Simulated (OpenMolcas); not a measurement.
**SCl2O2 (sulfuryl chloride) at SSB-D (no dispersion term)/3-21G**

We compute a single-point energy of SCl2O2 (sulfuryl chloride). 

Program for the calculation: OpenMolcas 26.06.

2 further runs of the same task are left out: 2 set aside as unsound or not needed.

**Measured values to compare with.**

From NIST CCCBDB, for the gas: dipole moment 1.81 D.

The results are compared with them further down.

## Step 1: The molecule

SCl2O2 has 5 atoms, charge 0, and is taken as a singlet. As SMILES, `O=S(=O)(Cl)Cl`. The shape is that of a PBE0-D4/def2-TZVP optimisation.

Bond lengths: O1–S2 1.415 Å, S2–O3 1.416 Å, S2–Cl4 2.013 Å, S2–Cl5 2.013 Å. Angles: O1–S2–O3 123.0°, O1–S2–Cl4 107.8°, O1–S2–Cl5 107.8°, O3–S2–Cl4 107.8°, O3–S2–Cl5 107.8°, Cl4–S2–Cl5 100.5°.

## Step 2: A single-point energy at SSB-D (no dispersion term)/3-21G

File job.input:

```
* Cl2O2S Kohn-Sham DFT
&GATEWAY
BASLIB=$CurrDir
COORD
5
angstrom
O        0.866100       0.300300      -1.246600
S       -0.068500       0.126800      -0.197800
O       -1.381700       0.653700      -0.241000
Cl      -0.209600      -1.845200       0.179900
Cl       0.793700       0.764400       1.505600
BASIS=3-21G
GROUP=NoSym
&SEWARD
&SCF
KSDFT=SSBD
PRORBITALS=1 1
```

The basis set 3-21G is read from a file made from the Basis Set Exchange's data (not shown).

Started as:

```
$ export MOLCAS_MEM=1860
$ pymolcas job.input > job.log
```

Output:

```text
--- Start Module: gateway ---
[...]
--- Stop Module: gateway /rc=_RC_ALL_IS_WELL_ ---
--- Start Module: seward ---
[...]
      Basis functions           57
--- Stop Module: seward /rc=_RC_ALL_IS_WELL_ ---
--- Start Module: scf ---
[...]
 ###    WARNING:  Find_Functional: Dispersion corrections are                ###
 ###    not implemented!                                                     ###
 ###############################################################################
[...]
       Convergence after  18 Iterations
[...]
::    Total KS-DFT energy                           -1466.8742836111
[...]
      Total spin, S                                     0.0000000000
[...]
      Total electronic charge=   66.000000
      Total            charge=   -0.000000
[...]
      Dipole Moment (debye):
      Origin of the operator (angstrom)=    0.0746   -0.1380    0.2153
                   X=  1.4321E-01               Y= -2.6471E-01               Z=  4.1183E-01           Total=  5.1008E-01
      Quadrupole Moment (debye*angstrom):
[...]
--- Stop Module: scf /rc=_RC_ALL_IS_WELL_ ---
[...]
```

Wall time 5.4 s (1 thread of Arm Neoverse V1, shared host); peak memory 0.39 GiB.

## Step 3: Summary of results

Level: SSB-D (no dispersion term)/3-21G.

| quantity | value |
| --- | --- |
| total energy | -1466.87428 Eh |
| dipole moment | 0.51 D |
| HOMO energy | -8.75 eV |
| LUMO energy | -4.71 eV |
| HOMO–LUMO gap | 4.04 eV |

In words: The measured dipole moment is 1.81 D (NIST CCCBDB); the computed value is 1.30 D (72 %) too low.
